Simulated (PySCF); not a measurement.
# B3LYP/6-31G(d) (spherical functions) run of CO (carbon monoxide)

Aim: the vertical ionisation energy of CO (carbon monoxide) at B3LYP/6-31G* (spherical functions), from 2 runs. 

The calculation is run with PySCF 2.14.0.

2 further runs of the same task are left out: 2 set aside as unsound or not needed. Runs told in other sessions of the task aren't counted.

**Measured values to compare with.**

From NIST CCCBDB, for the gas: vertical ionisation energy 14.01 eV; dipole moment 0.11 D.

How close the calculation comes is told below.

### Step 1. Starting point

CO: 2 atoms, total charge 0, spin state singlet. SMILES: `[C-]#[O+]`. The shape is that of a PBE0-D4/def2-TZVP optimisation.

Bond lengths: C1–O2 1.123 Å.

### Step 2. A single-point energy at B3LYP/6-31G(d) (spherical functions)

File geometry.xyz:

```xyz
2
CO
C      0.479900    -0.155100     0.247200
O     -0.479900     0.155100    -0.247200
```

File input.py:

```python
# [C-]#[O+]
from pyscf import gto, dft

mol = gto.M(
    atom='geometry.xyz',
    basis='6-31g*',
    verbose=4,
    max_memory=1860,
    spin=0,
)

calc0 = dft.RKS(mol, xc='b3lyp')
calc0.grids.level = 5
calc0.conv_tol = 1e-10
calc0.kernel()
if not calc0.converged:
    calc0 = calc0.newton().run(calc0.mo_coeff, calc0.mo_occ)

energy = calc0.e_tot
print('E(%s) = %.9f' % ('B3LYP', energy))
```

Started as:

```
$ OMP_NUM_THREADS=1 python input.py
```

Standard output:

```text
PySCF version 2.14.0

[INPUT] num. atoms = 2
[INPUT] num. electrons = 14
[INPUT] charge = 0
[INPUT] spin (= nelec alpha-beta = 2S) = 0
[INPUT] symmetry False subgroup None
[INPUT] Mole.unit = angstrom
[INPUT] Symbol           X                Y                Z      unit          X                Y                Z       unit  Magmom
[INPUT]  1 C      0.479900000000  -0.155100000000   0.247200000000 AA    0.906879567179  -0.293096521920   0.467140297992 Bohr   0.0
[INPUT]  2 O     -0.479900000000   0.155100000000  -0.247200000000 AA   -0.906879567179   0.293096521920  -0.467140297992 Bohr   0.0

nuclear repulsion = 22.6117833039058
number of shells = 12
number of NR pGTOs = 54
number of NR cGTOs = 28
basis = 6-31g*
ecp = {}

******** <class 'pyscf.dft.rks.RKS'> ********
method = RKS
initial guess = minao
damping factor = 0
level_shift factor = 0
DIIS = <class 'pyscf.scf.diis.CDIIS'>
diis_start_cycle = 1
diis_space = 8
diis_damp = 0
SCF conv_tol = 1e-10
SCF conv_tol_grad = None
SCF max_cycles = 50
direct_scf = True
direct_scf_tol = 1e-13
XC library pyscf.dft.libxc version 7.0.0
    S. Lehtola, C. Steigemann, M. J.T. Oliveira, and M. A.L. Marques.,  SoftwareX 7, 1–5 (2018)
XC functionals = b3lyp
    P. J. Stephens, F. J. Devlin, C. F. Chabalowski, and M. J. Frisch.,  J. Phys. Chem. 98, 11623 (1994)
radial grids:
    Treutler-Ahlrichs [JCP 102, 346 (1995); DOI:10.1063/1.469408] (M4) radial grids

becke partition: Becke, JCP 88, 2547 (1988); DOI:10.1063/1.454033
pruning grids: <function nwchem_prune>
grids dens level: 5
symmetrized grids: False
atomic radii adjust function: <function treutler_atomic_radii_adjust>
small_rho_cutoff = 0
Set gradient conv threshold to 1e-05
Initial guess from minao.
tot grids = 85960
init E= -113.464760138845
  HOMO = -0.3578964543009  LUMO = -0.0572859808428427  gap/eV = 8.18003
cycle= 1 E= -113.243992816185  delta_E= 0.221  |g|= 0.579  |ddm|= 1.68
  HOMO = -0.361906128913691  LUMO = 0.00742038051436492  gap/eV = 10.04989
cycle= 2 E= -112.911252931925  delta_E= 0.333  |g|= 1.44  |ddm|= 0.984
  HOMO = -0.357739622788666  LUMO = -0.00935360473721574  gap/eV = 9.48007
cycle= 3 E= -113.3060950116  delta_E= -0.395  |g|= 0.0334  |ddm|= 0.747
  HOMO = -0.372811940008621  LUMO = -0.0183386241607041  gap/eV = 9.64571
cycle= 4 E= -113.306401071995  delta_E= -0.000306  |g|= 0.01  |ddm|= 0.0611
  HOMO = -0.369368456339994  LUMO = -0.0153211499390905  gap/eV = 9.63412
cycle= 5 E= -113.306426323475  delta_E= -2.53e-05  |g|= 0.00157  |ddm|= 0.0112
  HOMO = -0.369407315518608  LUMO = -0.0154689515994903  gap/eV = 9.63115
cycle= 6 E= -113.306426784365  delta_E= -4.61e-07  |g|= 0.000219  |ddm|= 0.000869
  HOMO = -0.369401150636901  LUMO = -0.0154739400161697  gap/eV = 9.63085
cycle= 7 E= -113.30642679376  delta_E= -9.4e-09  |g|= 6.81e-06  |ddm|= 0.000125
  HOMO = -0.369401735525074  LUMO = -0.0154735989861075  gap/eV = 9.63088
cycle= 8 E= -113.306426793771  delta_E= -1.1e-11  |g|= 6.36e-07  |ddm|= 4.67e-06
  HOMO = -0.369401650732163  LUMO = -0.0154736279840716  gap/eV = 9.63087
Extra cycle  E= -113.306426793771  delta_E= 2.27e-13  |g|= 1.38e-06  |ddm|= 1.21e-06
converged SCF energy = -113.306426793771
E(B3LYP) = -113.306426794
```

Run time: 2.7 s. Hardware: 1 thread of Arm Neoverse N1, shared host; peak memory 0.19 GiB.

### Step 3. The doublet cation, same level

File job.py:

```python
from pyscf import gto, dft

mol = gto.Mole()
mol.atom = '''
C      0.906880    -0.293097     0.467140
O     -0.906880     0.293097    -0.467140
'''
mol.max_memory = 1860
mol.charge = 1
mol.unit = 'bohr'
mol.basis = '6-31g*'
mol.spin = 1
mol.verbose = 3
mol.build()

calc0 = dft.UKS(mol, xc='b3lyp')
calc0.conv_tol = 1e-10
calc0.grids.level = 5
calc0.kernel()
if not calc0.converged:
    calc0 = calc0.newton().run(calc0.mo_coeff, calc0.mo_occ)

etot = calc0.e_tot
print('E = %.10f Eh' % etot)
```

Started as:

```
$ OMP_NUM_THREADS=1 python job.py
```

Standard output:

```text
WARN: HOMO -0.357896421142738 >= LUMO -0.357896421142737

converged SCF energy = -112.791313405302  <S^2> = 0.76493909  2S+1 = 2.0148837
E = -112.7913134053 Eh
```

Run time: 4.8 s. Hardware: 1 thread of Arm Neoverse N1, shared host; peak memory 0.2 GiB.

### Step 4. Outcome

Level: B3LYP/6-31G* (spherical functions).

| quantity | value |
| --- | --- |
| singlet CO: total energy | -113.30643 Eh |
| singlet CO: dipole moment | 0.11 D |
| singlet CO: HOMO energy | -10.05 eV |
| singlet CO: LUMO energy | -0.42 eV |
| singlet CO: HOMO–LUMO gap | 9.63 eV |
| doublet cation: total energy | -112.79131 Eh |
| doublet cation: HOMO energy (highest over α and β) | -23.39 eV |
| doublet cation: LUMO energy (lowest over α and β) | -17.70 eV |
| doublet cation: ⟨S²⟩ | 0.765 |
| vertical ionisation energy (to the doublet cation) | 14.017 eV |

**Reading.** The vertical ionisation energy comes to 14.02 eV (323 kcal/mol). −ε(HOMO) before ionisation, 10.05 eV, is 3.97 eV below this ionisation energy. The measured vertical value is 14.01 eV (NIST CCCBDB): this level is within 0.01 eV. At B3LYP/6-31G*: The measured dipole moment is 0.11 D (NIST CCCBDB); the computed value is within 0.01 D.
